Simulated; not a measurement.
Task: W (bcc (W type), space group No. 229) is relaxed with DFT-r²SCAN with PAW potentials. What lattice parameters of the conventional cell result?

Result: a = 3.169 Å.

Measured, for comparison: a (Å) 3.160 [static lattice; 0 K; as given in Daniel Mejia-Rodriguez, S. B. Trickey, Physical review. B. (2018), arXiv:1807.09216] against 3.169. The calculation is for a static lattice.

Space group Im-3m (bcc (W type)). The cell was relaxed with r²SCAN under the symmetry of its start. The run is not spin-polarised. Scalar-relativistic: spin–orbit coupling is off unless named, which matters more the heavier the elements.

Potentials: the earlier of the program's two PAW sets. The files were generated under PBE; for other functionals the program regenerates the frozen cores, and for LDA and PBEsol the local potential too.
